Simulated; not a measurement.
**B₂H (quartet): trial inputs and their diagnosis at distance B1–B2 = 2.063 Å**

2 inputs are run for B₂H (quartet) as typed; the log has to tell whether the result can be used and what must change.

Method: the settings change from run to run; program: unnamed code, Gaussian basis.

22 further runs of the same task are left out: 15 that didn't finish, 7 set aside as unsound or not needed.

**1. The geometry**

The geometry derives from a PBE0/def2-TZVP stationary point (not a proven minimum). One bond is set to the value named and the two fragments are kept rigid.

3 atoms, charge 0, spin multiplicity 4.

Atoms are counted from 1 here; the program's logs count them from 0.

Bond lengths: B1–H3 1.178 Å.

**2. Try 1**

Input file in.yaml:

```yaml
crystal:
  periodic: [false, false, false]
  atoms:
    - {symbol: B, position_ang: [0.000000, 0.000000, 0.294918]}
    - {symbol: B, position_ang: [0.000000, 0.000000, -1.768082]}
    - {symbol: H, position_ang: [0.000000, 0.000000, 1.473165]}
basis:
  gaussian: {orbitals: 6-31G}
magnetization: {spin_polarized: false, initial_magnetization: 3}
correlation: {method: fic_mrcisd_q, electrons: outside_noble_gas, active_space: {window: {electrons: 5, orbitals: 5}, places: [1, 2]}}
```

On the command line:

```bash
$ dft run in.yaml --threads 1 --pin off --events-out ev --progress --plain --max-ram 2393MiB
```

Log:

```text
Error: invalid value for `correlation.active_space`: name one of window, places and ras
```

Run time: 0.03 s. Hardware: 1 thread of Arm Neoverse V1, shared host.

Diagnosis: The run was refused. The active space is defined twice. Cure: keep one definition.

**3. Try 2**

Input file in.yaml:

```yaml
crystal:
  periodic: [false, false, false]
  atoms:
    - {symbol: B, position_ang: [0.000000, 0.050000, -1.768082]}
    - {symbol: B, position_ang: [0.000000, 0.000000, -1.768082]}
    - {symbol: H, position_ang: [0.000000, 0.000000, 1.473165]}
basis:
  gaussian: {orbitals: 6-31G}
magnetization: {spin_polarized: false, initial_magnetization: 3}
correlation: {active_space: {window: {electrons: 5, orbitals: 7}}}
output: {forces: true}
```

The command is unchanged.

Log, shortened:

```text
Functional definition: HF
  name "HF"
  cite "Fock, Z. Phys. 61, 126 (1930) doi:10.1007/BF01340294"
  parent pbe
[...]
274 factors; integrals over basis functions are off by at most 2.4e-4 eV
[...]
a density is far from that of the atoms, so the factors are made again for it
287 factors; integrals over basis functions are off by at most 4.2e-5 eV
[...]
mean field 4516.61082009 eV, 165.9823861697 hartree, gradient 1.2e-7 eV, S^2 3.750000; 9 other end points of the search recorded, 1 dependent functions left out
reference 4516.61082009 eV, 165.9823861697 hartree; 7, 4 occupied and 12, 15 virtual orbitals, 287 factors
state 4516.35761802 eV, 165.9730811649 hartree
the orbitals are reached from a further start. From the first start the search ends at 4516.35804689 eV, 165.9730969256 hartree
[...]
Total energy: 4516.35761802 eV, 165.9730811649 hartree
Atom 0 at     0.000000     0.050000    -1.768082 Å, force    -0.000001 141254.007858     0.212733 eV/Å
Atom 1 at     0.000000     0.000000    -1.768082 Å, force     0.000001 -141254.011140     0.035043 eV/Å
Atom 2 at     0.000000     0.000000     1.473165 Å, force     0.000000     0.003281    -0.247777 eV/Å
Dipole moment:     0.000000    -0.000728     0.001523 e Å
```

Run time: 1.6 s. Hardware: 1 thread of Arm Neoverse V1, shared host.

Diagnosis: The run converged, which proves nothing about the input. One atom lies on top of another. The shortest distance is 0.05 Å, against 1.18 Å in the geometry of step 1. Its energy belongs to another geometry. Fix: restore its position.

**4. How the runs ended**

| try | level | ended | cause | time |
| --- | --- | --- | --- | --- |
| 1 | MRCISD+Q(5,5)/6-31G | refused | the active space is defined twice | 0.03 s |
| 2 | CASSCF(5,7)/6-31G | converged | one atom lies on top of another | 1.6 s |

1 refused, 1 converged. The input that converges on a wrong geometry or spin is the dangerous one: no error points at it, so geometry and ⟨S²⟩ have to be checked.
